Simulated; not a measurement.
**HCl (singlet): correlated methods under varied settings at distance Cl1–H2 = 1.429 Å**

What do other methods and options give for HCl (singlet) at this geometry, and how long do they take?

Computed with an electronic-structure code, Gaussian basis. Level: the settings change from run to run.

17 further runs of the same task are left out: 12 that didn't finish, 5 set aside as unsound or not needed.

## (1) What is computed

The geometry derives from a PBE0/def2-TZVP stationary point (not a proven minimum). One bond is set to the value named and the two fragments are kept rigid.

2 atoms, charge 0, spin multiplicity 1.

Atoms are counted from 1 here; the program's logs count them from 0.

Bond lengths: Cl1–H2 1.429 Å.

## (2) CCSD on UHF/cc-pVDZ

Input file in.yaml:

```yaml
crystal:
  periodic: [false, false, false]
  atoms:
    - {symbol: Cl, position_ang: [0.000000, 0.000000, 0.000000]}
    - {symbol: H, position_ang: [0.000000, 0.000000, 1.429000]}
basis:
  gaussian: {orbitals: cc-pVDZ}
magnetization: {spin_polarized: true, initial_magnetization: 0}
correlation: {method: ccsd, electrons: outside_noble_gas}
output: {forces: true}
```

Launch:

```console
> dft run in.yaml --threads 1 --pin off --events-out ev --progress --plain --max-ram 2393MiB
```

What it wrote:

```text
Functional definition: HF
  name "HF"
  cite "Fock, Z. Phys. 61, 126 (1930) doi:10.1007/BF01340294"
  parent pbe
  exchange = exact_x
  correlation = 0
238 factors; integrals over basis functions are off by at most 1.2e-3 eV
mean field evaluation 1: about -12518.8393 eV, gradient 8.0e0 eV
mean field evaluation 2: about -12518.8424 eV, gradient 8.0e0 eV
mean field evaluation 4: about -12519.3493 eV, gradient 6.4e-1 eV
mean field evaluation 8: about -12519.3546 eV, gradient 7.6e-4 eV
mean field evaluation 16: about -12519.3546 eV, gradient 9.9e-6 eV
mean field -12519.35458101 eV, -460.0777949289 hartree, gradient 9.9e-6 eV, S^2 0.000000; 0 other end points of the search recorded, 0 dependent functions left out
5 core orbitals not correlated: weight in the atoms' cores, before any rotation towards them, 1.000 or more for the frozen orbitals, at most 0.000 for the correlated occupied ones
reference -12519.35458101 eV, -460.0777949289 hartree; 4, 4 occupied and 14, 14 virtual orbitals, 238 factors
second order -4.02640993 eV of doubles, -0.00000000 eV of singles
cycle   1  -4.38400458 eV  change   -3.6e-1 eV  update   3.6e-2
cycle   2  -4.48716415 eV  change   -1.0e-1 eV  update   1.3e-2
cycle   3  -4.49438489 eV  change   -7.2e-3 eV  update   2.7e-3
cycle   4  -4.49453162 eV  change   -1.5e-4 eV  update   6.0e-4
cycle   5  -4.49440126 eV  change    1.3e-4 eV  update   1.7e-4
cycle   6  -4.49439696 eV  change    4.3e-6 eV  update   4.1e-5
cycle   7  -4.49439900 eV  change   -2.0e-6 eV  update   1.2e-5
cycle   8  -4.49439783 eV  change    1.2e-6 eV  update   1.9e-6
the calculation of the forces begins
Total energy: -12523.84897884 eV, -460.2429610027 hartree
Atom 0 at     0.000000     0.000000     0.000000 Å, force    -0.000000     0.000000     3.172843 eV/Å
Atom 1 at     0.000000     0.000000     1.429000 Å, force    -0.000000     0.000000    -3.172843 eV/Å
Dipole moment:    -0.000000    -0.000000     0.295687 e Å
```

Wall time 0.93 s (1 thread of Arm Neoverse V1, shared host).

From the report: ⟨S²⟩ of the determinant 0.000 (pure singlet: 0.00); correlation -4.4944 eV; T1 0.006; largest double amplitude 0.08.

## (3) CASCI(2,2)/cc-pVDZ

Input file in.yaml:

```yaml
crystal:
  periodic: [false, false, false]
  atoms:
    - {symbol: Cl, position_ang: [0.000000, 0.000000, 0.000000]}
    - {symbol: H, position_ang: [0.000000, 0.000000, 1.429000]}
basis:
  gaussian: {orbitals: cc-pVDZ}
correlation: {active_space: {window: {electrons: 2, orbitals: 2}, fixed_orbitals: true, states: [{multiplicity: 1, weights: [0.5, 1]}], root: 0}}
scf: {lower_state_search: off}
output: {forces: true}
```

Same command.

What it wrote:

```text
Functional definition: HF
  name "HF"
  cite "Fock, Z. Phys. 61, 126 (1930) doi:10.1007/BF01340294"
  parent pbe
  exchange = exact_x
  correlation = 0
these checks for a lower state are left out or cut short: starts, cluster_reference, orbital_swaps, neighbouring_geometries, increment
407 factors; integrals over basis functions are off by at most 8.5e-8 eV
mean field evaluation 1: about -12518.8447 eV, gradient 1.1e1 eV
mean field evaluation 2: about -12518.8450 eV, gradient 1.1e1 eV
mean field evaluation 4: about -12519.3495 eV, gradient 9.1e-1 eV
mean field evaluation 8: about -12519.3546 eV, gradient 3.6e-6 eV
mean field -12519.35458810 eV, -460.0777951895 hartree, gradient 1.1e-6 eV, S^2 0.000000; 0 other end points of the search recorded, 0 dependent functions left out
reference -12519.35458810 eV, -460.0777951895 hartree; 9, 9 occupied and 14, 14 virtual orbitals, 407 factors
state -12519.36057375 eV, -460.0780151578 hartree
state -12511.66083689 eV, -459.7950550476 hartree
the calculation of the forces begins
WARN: the results are in doubt because the space or a class takes a part of the degenerate orbitals at -12.7368 eV
Total energy: -12519.36057375 eV, -460.0780151578 hartree
Atom 0 at     0.000000     0.000000     0.000000 Å, force    -0.000000    -0.000000     3.652845 eV/Å
Atom 1 at     0.000000     0.000000     1.429000 Å, force    -0.000000     0.000000    -3.652845 eV/Å
Dipole moment:    -0.000000     0.000000     0.328590 e Å
In doubt: the space or a class takes a part of the degenerate orbitals at -12.7368 eV
Checks for a lower state left out: starts, cluster_reference, orbital_swaps, neighbouring_geometries, increment
```

Run time: 0.24 s. Hardware: 1 thread of Arm Neoverse V1, shared host.

From the report: 2 determinants; active occupations (of the averaged states) 1.33, 0.67. The program marks this result as in doubt; its last lines say why.

## (4) MP2 on UHF/cc-pVDZ

Input file in.yaml:

```yaml
crystal:
  periodic: [false, false, false]
  atoms:
    - {symbol: Cl, position_ang: [0.000000, 0.000000, 0.000000]}
    - {symbol: H, position_ang: [0.000000, 0.000000, 1.429000]}
basis:
  gaussian: {orbitals: cc-pVDZ}
magnetization: {spin_polarized: true, initial_magnetization: 0}
correlation: {method: mp2, electrons: valence}
output: {forces: true}
```

Launched as before.

What it wrote:

```text
Functional definition: HF
  name "HF"
  cite "Fock, Z. Phys. 61, 126 (1930) doi:10.1007/BF01340294"
  parent pbe
  exchange = exact_x
  correlation = 0
238 factors; integrals over basis functions are off by at most 1.2e-3 eV
mean field evaluation 1: about -12518.8393 eV, gradient 8.0e0 eV
mean field evaluation 2: about -12518.8424 eV, gradient 8.0e0 eV
mean field evaluation 4: about -12519.3493 eV, gradient 6.4e-1 eV
mean field evaluation 8: about -12519.3546 eV, gradient 7.6e-4 eV
mean field -12519.35458101 eV, -460.0777949289 hartree, gradient 9.9e-6 eV, S^2 0.000000; 0 other end points of the search recorded, 0 dependent functions left out
5 core orbitals not correlated: weight in the atoms' cores, before any rotation towards them, 1.000 or more for the frozen orbitals, at most 0.000 for the correlated occupied ones
reference -12519.35458101 eV, -460.0777949289 hartree; 4, 4 occupied and 14, 14 virtual orbitals, 238 factors
second order -4.02640993 eV of doubles, -0.00000000 eV of singles
the calculation of the forces begins
Total energy: -12523.38099095 eV, -460.2257627648 hartree
Atom 0 at     0.000000     0.000000     0.000000 Å, force    -0.000000     0.000000     3.348706 eV/Å
Atom 1 at     0.000000     0.000000     1.429000 Å, force     0.000000     0.000000    -3.348706 eV/Å
Dipole moment:    -0.000000     0.000000     0.312877 e Å
```

Run time: 0.18 s. Hardware: 1 thread of Arm Neoverse V1, shared host.

From the report: ⟨S²⟩ of the determinant 0.000 (pure singlet: 0.00).

## (5) NEVPT4(SD)(4,4)/6-31G*

Input file in.yaml:

```yaml
crystal:
  periodic: [false, false, false]
  atoms:
    - {symbol: Cl, position_ang: [0.000000, 0.000000, 0.000000]}
    - {symbol: H, position_ang: [0.000000, 0.000000, 1.429000]}
basis:
  gaussian: {orbitals: "6-31G*"}
correlation: {method: fic_nevpt4_sd, electrons: all, active_space: {window: {electrons: 4, orbitals: 4}}}
scf: {lower_state_search: light}
```

Same command.

What it wrote:

```text
Functional definition: HF
  name "HF"
  cite "Fock, Z. Phys. 61, 126 (1930) doi:10.1007/BF01340294"
  parent pbe
  exchange = exact_x
  correlation = 0
196 factors; integrals over basis functions are off by at most 1.1e-3 eV
mean field evaluation 1: about -12517.9596 eV, gradient 1.2e1 eV
mean field evaluation 2: about -12517.9598 eV, gradient 1.2e1 eV
mean field evaluation 4: about -12518.5049 eV, gradient 8.4e-1 eV
mean field evaluation 8: about -12518.5091 eV, gradient 4.2e-4 eV
mean field -12518.50908600 eV, -460.0467235604 hartree, gradient 1.6e-6 eV, S^2 0.000000; 0 other end points of the search recorded, 0 dependent functions left out
reference -12518.50908600 eV, -460.0467235604 hartree; 9, 9 occupied and 12, 12 virtual orbitals, 196 factors
state -12519.36561811 eV, -460.0782005349 hartree
state -12519.36561811 eV, -460.0782005349 hartree; corrected -12522.97028890 eV, -460.2106697429 hartree
state -12519.13416831 eV, -460.0696949115 hartree
state -12519.13416831 eV, -460.0696949115 hartree; corrected -12522.94697806 eV, -460.2098130853 hartree
state -12519.36561811 eV, -460.0782005349 hartree; corrected -12522.97028890 eV, -460.2106697429 hartree
Total energy: -12522.97028890 eV, -460.2106697429 hartree
```

It took 0.54 s on 1 thread of Arm Neoverse V1, shared host.

From the report: 36 determinants; active occupations 1.99, 1.96, 0.04, 0.01.

## (6) HF/def2-TZVP

Input file in.yaml:

```yaml
crystal:
  periodic: [false, false, false]
  atoms:
    - {symbol: Cl, position_ang: [0.000000, 0.000000, 0.000000]}
    - {symbol: H, position_ang: [0.000000, 0.000000, 1.429000]}
basis:
  gaussian: {orbitals: def2-TZVP}
magnetization: {spin_polarized: true, initial_magnetization: 0}
hamiltonian: {xc: hf, pseudopotentials: {relativity: none}}
output: {forces: true, orbitals: {seedname: orbitals}}
```

The command is unchanged.

What it wrote:

```text
Functional definition: HF
  name "HF"
  cite "Fock, Z. Phys. 61, 126 (1930) doi:10.1007/BF01340294"
  parent pbe
  exchange = exact_x
  correlation = 0
366 factors; their error is unknown
mean field evaluation 1: about -12518.8797 eV, gradient 8.0e0 eV
mean field evaluation 2: about -12519.3238 eV, gradient 3.5e0 eV
mean field evaluation 4: about -12519.3882 eV, gradient 2.5e-1 eV
mean field evaluation 8: about -12519.5491 eV, gradient 9.7e-5 eV
mean field -12519.54911978 eV, -460.0849440968 hartree, gradient 2.0e-5 eV, S^2 0.000000; 0 other end points of the search recorded, 0 dependent functions left out
the calculation of the forces begins
reference -12519.54911978 eV, -460.0849440968 hartree; 9, 9 occupied and 34, 34 virtual orbitals, 366 factors
Total energy: -12519.54911978 eV, -460.0849440968 hartree
Atom 0 at     0.000000     0.000000     0.000000 Å, force     0.000000    -0.000000     3.823019 eV/Å
Atom 1 at     0.000000     0.000000     1.429000 Å, force    -0.000000     0.000000    -3.823019 eV/Å
Dipole moment:     0.000000     0.000000     0.305773 e Å
```

Run time: 0.18 s. Hardware: 1 thread of Arm Neoverse V1, shared host.

From the report: ⟨S²⟩ of the determinant 0.000 (pure singlet: 0.00).

## (7) CCSDT on RHF/aug-cc-pVDZ

Input file in.yaml:

```yaml
crystal:
  periodic: [false, false, false]
  atoms:
    - {symbol: Cl, position_ang: [0.000000, 0.000000, 0.000000]}
    - {symbol: H, position_ang: [0.000000, 0.000000, 1.429000]}
basis:
  gaussian: {orbitals: aug-cc-pVDZ}
magnetization: {spin_polarized: false}
correlation: {method: ccsdt, electrons: all, diis_vectors: 12}
output: {forces: true}
```

Same command.

What it wrote:

```text
Functional definition: HF
  name "HF"
  cite "Fock, Z. Phys. 61, 126 (1930) doi:10.1007/BF01340294"
  parent pbe
  exchange = exact_x
  correlation = 0
594 factors; integrals over basis functions are off by at most 2.5e-7 eV
mean field evaluation 1: about -12518.9623 eV, gradient 1.1e1 eV
mean field evaluation 2: about -12518.9622 eV, gradient 1.1e1 eV
mean field evaluation 4: about -12519.4368 eV, gradient 9.7e-1 eV
mean field evaluation 8: about -12519.4440 eV, gradient 6.1e-4 eV
mean field evaluation 16: about -12519.4440 eV, gradient 2.5e-6 eV
mean field -12519.44398336 eV, -460.0810804046 hartree, gradient 2.5e-6 eV, S^2 0.000000; 0 other end points of the search recorded, 0 dependent functions left out
reference -12519.44398336 eV, -460.0810804046 hartree; 9, 9 occupied and 27, 27 virtual orbitals, 594 factors
second order -4.58317514 eV of doubles, -0.00000000 eV of singles
cycle   1  -4.90526366 eV  change   -3.2e-1 eV  update   5.0e-2
cycle   2  -5.11471038 eV  change   -2.1e-1 eV  update   2.0e-2
cycle   3  -5.16477070 eV  change   -5.0e-2 eV  update   8.5e-3
cycle   4  -5.15399157 eV  change    1.1e-2 eV  update   1.8e-3
cycle   5  -5.15451802 eV  change   -5.3e-4 eV  update   6.9e-4
cycle   6  -5.15487580 eV  change   -3.6e-4 eV  update   2.2e-4
cycle   7  -5.15485108 eV  change    2.5e-5 eV  update   8.4e-5
cycle   8  -5.15485049 eV  change    5.9e-7 eV  update   2.4e-5
cycle   9  -5.15486892 eV  change   -1.8e-5 eV  update   8.2e-6
cycle  10  -5.15487108 eV  change   -2.2e-6 eV  update   2.6e-6
cycle  11  -5.15486938 eV  change    1.7e-6 eV  update   8.7e-7
the calculation of the forces begins
Total energy: -12524.59885274 eV, -460.2705183602 hartree
Atom 0 at     0.000000     0.000000     0.000000 Å, force     0.000000    -0.000000     3.018575 eV/Å
Atom 1 at     0.000000     0.000000     1.429000 Å, force     0.000000     0.000000    -3.018575 eV/Å
Dipole moment:     0.000000     0.000000     0.259761 e Å
```

Run time: 35 s. Hardware: 1 thread of Arm Neoverse V1, shared host; peak memory 0.42 GiB.

From the report: correlation -5.1549 eV; T1 0.005; largest double amplitude 0.07.

## (8) The runs in one table

Where basis and cores are those of an earlier FCI/cc-pVDZ run (-12523.9352 eV), and the state is the same kind, the miss against it is given. † marks a result that the program doubts.

| level | correlated | functions | energy (eV) | from FCI (meV) | time |
| --- | --- | --- | --- | --- | --- |
| CCSD on UHF/cc-pVDZ | outside noble gas | 23 | -12523.8490 | 86.3 | 0.93 s |
| CASCI(2,2)/cc-pVDZ (lowest root of an average) † |  | 23 | -12519.3606 |  | 0.24 s |
| MP2 on UHF/cc-pVDZ | valence | 23 | -12523.3810 | 554.3 | 0.18 s |
| NEVPT4(SD)(4,4)/6-31G* | all | 21 | -12522.9703 |  | 0.54 s |
| HF/def2-TZVP |  | 43 | -12519.5491 |  | 0.18 s |
| CCSDT on RHF/aug-cc-pVDZ | all | 36 | -12524.5989 |  | 35 s |

## (9) Summary of results

```
quantity                           value
    runs                               6
quickest      MP2 on UHF/cc-pVDZ, 0.18 s
 slowest  CCSDT on RHF/aug-cc-pVDZ, 35 s
```

In words: Total energies in different bases, with other cores or another treatment of relativity can't be set against each other. CCSDT on RHF/aug-cc-pVDZ took 192 times as long as MP2 on UHF/cc-pVDZ; the jobs differ in more than the method. Among the correlated runs with a miss given, it spans +86 to +554 meV.
